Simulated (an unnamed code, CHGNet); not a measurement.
**Ladder of methods for the equilibrium lattice constant a of 1T (CdI2-type) PtSe2**

Reference value: 3.727 Å (measured, temperature not stated, not corrected to a static lattice; as tabulated in Björkman (2014), arXiv:1406.2436).

### Question
What do CHGNet 0.3.0, PBE, rVV10, r²SCAN+SOC, HSE06-D3(BJ) give, and how far is each from the reference?

### Answer

```tsv
level (code)	value (Å)	difference (%)
CHGNet 0.3.0	3.766	+1.05
PBE (unnamed code)	3.752	+0.67
rVV10 (unnamed code)	3.825	+2.63
r²SCAN+SOC (unnamed code)	3.716	-0.30
HSE06-D3(BJ) (unnamed code)	3.717	-0.27
```

Leaving aside CHGNet 0.3.0 (doubt noted below): The reference's temperature isn't stated, so close values are not ranked against it. Off by more than 1.25 %, or 1.75 % on the side where a correction would as a rule narrow the miss (bounds picked here): rVV10 (+2.63 %).

The measured value isn't corrected to a static lattice, so vibrations enter the comparison.  Density-functional levels without +SOC have no spin–orbit coupling. CHGNet 0.3.0: it was trained on PBE and PBE+U data without a dispersion term, so its layer spacing is in doubt (c is 5.82 Å, against 5.16 Å with rVV10 and 6.47 Å with PBE). PBE, r²SCAN+SOC: for a layered or molecular solid the relaxed cell lies over 5 % above the published volume, where the minimum can be shallow. PBE, r²SCAN+SOC: the cell comes from a level without a dispersion term, which matters for the spacing of layers, chains or molecules. HSE06-D3(BJ): exact exchange on metals is sensitive to the k mesh and can open a false gap. HSE06-D3(BJ): the run warned that the count of filled bands differs between k points. Cutoffs and k meshes differ between the levels. The unnamed code's density-functional and Hartree–Fock values are scalar-relativistic unless marked +SOC, with PAW data made under PBE.

Machine-learned potentials (CHGNet 0.3.0) are trained on DFT data: a solid inside that data is no test of them.

Differences are worked out from the printed values.

The unnamed code is a quantum-chemistry and plane-wave program.
